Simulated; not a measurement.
**NaO+ (triplet): inputs that go wrong at distance O1–Na2 = 4.659 Å**

3 inputs are run for NaO+ (triplet) as typed; the log has to tell whether the result can be used and what must change.

The runs use an electronic-structure code, Gaussian basis; the settings change from run to run.

79 further runs of the same task are left out: 65 for a known fault of the program, 11 that didn't finish, 3 set aside as unsound or not needed. Runs told in other sessions of the task aren't counted.

### 1 What is computed

The geometry derives from a PBE0/def2-TZVP stationary point (not a proven minimum). One bond is set to the value named and the two fragments are kept rigid.

2 atoms, charge 1, spin multiplicity 3.

Atoms are counted from 1 here; the program's logs count them from 0.

No contacts short enough for the rule that draws bonds.

Coordinates:

| atom | x (Å) | y (Å) | z (Å) |
| --- | --- | --- | --- |
| O1 | 0.0000 | 0.0000 | 0.0000 |
| Na2 | 0.0000 | 0.0000 | 4.6590 |

### 2 Attempt 1

Contents of in.yaml:

```yaml
crystal:
  periodic: [false, false, false]
  atoms:
    - {symbol: O, position_ang: [0.000000, 0.000000, 0.000000]}
    - {symbol: Na, position_ang: [0.000000, 0.000000, 4.659000]}
basis:
  gaussian: {orbitals: cc-pVDZ}
total_charge: 1
magnetization: {spin_polarized: false, initial_magnetization: 2}
hamiltonian: {pseudopotentials: {relativity: none}}
correlation: {method: mrci, electrons: outside_noble_gas, diis_vectors: 4}
output: {forces: true}
```

Run with:

```sh
$ dft run in.yaml --threads 1 --pin off --events-out ev --progress --plain --max-ram 2393MiB
```

Output:

```text
Error: YAML parse error: error: line 11 column 23: unknown variant `mrci`, expected one of mp2, rpa, ccsd, ccsd_t, bccd, bccd_t, ccsdt, ccsdt_q, ccsdt_q_b, ccsdtq, fci, sc_nevpt2, fic_nevpt4_sd, fic_mrcisd_q, fic_mrcisd_q_relaxed
  --> <input>:11:23
   |
 9 | magnetization: {spin_polarized: false, initial_magnetization: 2}
10 | hamiltonian: {pseudopotentials: {relativity: none}}
11 | correlation: {method: mrci, electrons: outside_noble_gas, diis_vectors: 4}
   |                       ^ unknown variant `mrci`, expected one of mp2, rpa, ccsd, ccsd_t, bccd, bccd_t, ccsdt, ccsdt_q, ccsdt_q_b, ccsdtq, fci, sc_nevpt2, fic_nevpt4_sd, fic_mrcisd_q, fic_mrcisd_q_relaxed
12 | output: {forces: true}
   |
```

Run time: 0.03 s. Hardware: 1 thread of Intel Xeon at 2.60GHz, shared host.

Diagnosis: The run was refused. The method's name isn't one that the program knows. To mend it, name one from the list in the message.

### 3 Attempt 2

Contents of in.yaml:

```yaml
crystal:
  periodic: [false, false, false]
  atoms:
    - {symbol: O, position_ang: [0.000000, 0.000000, 0.000000]}
    - {symbol: Na, position_ang: [0.000000, 0.000000, 4.659000]}
basis:
  gaussian: {orbitals: cc-pVDZ}
total_charge: 1
correlation: {active_space: {window: {electrons: 4, orbitals: 4}}}
accuracy: high
magnetization: {spin_polarized: true, initial_magnetization: 2}
```

Same command.

Output:

```text
Error: invalid value for `correlation.active_space`: it starts from restricted Hartree–Fock orbitals; set hamiltonian.xc: hf without magnetization.spin_polarized
```

Run time: 0.03 s. Hardware: 1 thread of Intel Xeon at 2.60GHz, shared host.

Diagnosis: The run was refused. An active space is asked on unrestricted orbitals. Fix: drop spin_polarized: true.

### 4 Attempt 3

Contents of in.yaml:

```yaml
crystal:
  periodic: [false, false, false]
  atoms:
    - {symbol: O, position_ang: [0.050000, 0.050000, 4.959000]}
    - {symbol: Na, position_ang: [0.000000, 0.000000, 4.659000]}
basis:
  gaussian: {orbitals: "6-31G*"}
total_charge: 1
magnetization: {spin_polarized: false, initial_magnetization: 2}
hamiltonian: {xc: {name: r2SCAN}}
correlation: {method: bccd_t, electrons: valence}
```

Same command.

Output, cut to the lines that bear on the results:

```text
Functional definition: r2SCAN
  name "r2SCAN"
  cite "Furness, Kaplan, Ning, Perdew & Sun, J. Phys. Chem. Lett. 11, 8208 (2020) doi:10.1021/acs.jpclett.0c02405"
  cite "Furness, Kaplan, Ning, Perdew & Sun, J. Phys. Chem. Lett. 11, 9248 (2020) doi:10.1021/acs.jpclett.0c03077"
  parent r2scan
[...]
299 factors; integrals over basis functions are off by at most 6.6e-4 eV
[...]
a density is far from that of the atoms, so the factors are made again for it
343 factors; integrals over basis functions are off by at most 2.2e-5 eV
[...]
mean field -5456.29285606 eV, -200.5150640522 hartree, gradient 2.0e-6 eV, S^2 2.000000; 9 other end points of the search recorded, 0 dependent functions left out
[...]
unrestricted determinant -5435.97980043 eV, -199.7685730263 hartree, S^2 2.5226
2 core orbitals not correlated: weight in the atoms' cores, before any rotation towards them, 0.996 or more for the frozen orbitals, at most 0.003 for the correlated occupied ones
reference -5435.20297769 eV, -199.7400253171 hartree; 8, 6 occupied and 24, 26 virtual orbitals, 343 factors
second order -3.64677567 eV of doubles, -0.16365810 eV of singles
cycle   1  -4.08044704 eV  change   -2.7e-1 eV  update   5.7e-2
[...]
cycle  15  -4.27209910 eV  change   -9.8e-7 eV  update   1.2e-5
perturbative correction -0.12500964 eV, -0.0045940196 hartree
Total energy: -5439.60008642 eV, -199.9016160827 hartree
```

It took 22 s on 1 thread of Intel Xeon at 2.60GHz, shared host.

Diagnosis: The run converged, which proves nothing about the input. One atom lies on top of another. The shortest distance is 0.31 Å, against 4.66 Å in the geometry of step 1. Its energy belongs to another geometry. Fix: restore its position.

### 5 How the runs ended

| attempt | level | ended | cause | time |
| --- | --- | --- | --- | --- |
| 1 | 'mrci'/cc-pVDZ | refused | the method's name isn't one that the program knows | 0.03 s |
| 2 | CASSCF(4,4)/cc-pVDZ | refused | an active space is asked on unrestricted orbitals | 0.03 s |
| 3 | BCCD(T)/6-31G* | converged | one atom lies on top of another | 22 s |

2 refused, 1 converged. The input that converges on a wrong geometry or spin is the dangerous one: no error points at it, so geometry and ⟨S²⟩ have to be checked.
